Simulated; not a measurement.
# Zinc-blende HgS (metastable phase): properties by level of theory

Reference values: lattice constant a 5.841 Å (measured, 295 K, not corrected to a static lattice; as tabulated in Cardona et al. (2009), arXiv:0908.2634).

```json
[
 {"level (code)": "PBE+SOC", "lattice parameter a (Å)": "___", "bulk modulus B0 (GPa)": "___", "band gap (eV)": "___"},
 {"level (code)": "PBEsol", "lattice parameter a (Å)": "5.876", "bulk modulus B0 (GPa)": "60.3", "band gap (eV)": "0.00"},
 {"level (code)": "PBE-D4", "lattice parameter a (Å)": "___", "bulk modulus B0 (GPa)": "56.7", "band gap (eV)": "0.00"},
 {"level (code)": "HSE06", "lattice parameter a (Å)": "___", "bulk modulus B0 (GPa)": "___", "band gap (eV)": "0.43"},
 {"level (code)": "PBE0", "lattice parameter a (Å)": "___", "bulk modulus B0 (GPa)": "60.2", "band gap (eV)": "___"},
 {"level (code)": "Hartree–Fock", "lattice parameter a (Å)": "___", "bulk modulus B0 (GPa)": "___", "band gap (eV)": "6.53"}
]
```

**Question.** Complete the blanks.

**Answer.** 
- PBE+SOC, lattice parameter a (Å): 5.968
- PBE+SOC, bulk modulus B0 (GPa): 51.9
- PBE+SOC, band gap (eV): 0.04
- PBE-D4, lattice parameter a (Å): 5.915
- HSE06, lattice parameter a (Å): 5.923
- HSE06, bulk modulus B0 (GPa): 59.4
- PBE0, lattice parameter a (Å): 5.919
- PBE0, band gap (eV): 0.99
- Hartree–Fock, lattice parameter a (Å): 6.062
- Hartree–Fock, bulk modulus B0 (GPa): 58.0

Computed values are for a static lattice. Levels without +SOC have no spin–orbit coupling; where heavier elements are present it shifts gaps, mostly down, and can invert bands. A gap of zero means that the bands touch or overlap; how far they overlap is not shown.  Band gaps are at the measured cell (PBE-D4: at the level's own relaxed cell); lattice parameters and bulk moduli are from each level's own equation of state. Cutoffs and k meshes differ between the levels. The program's density-functional and Hartree–Fock values are scalar-relativistic unless marked +SOC, with PAW data made under PBE.

Caveats: the Hartree–Fock equilibrium cell is over a tenth larger in volume than the measured one, with the structure held in zinc blende. The program's density-functional and Hartree–Fock values are scalar-relativistic unless marked +SOC, with PAW data made under PBE.
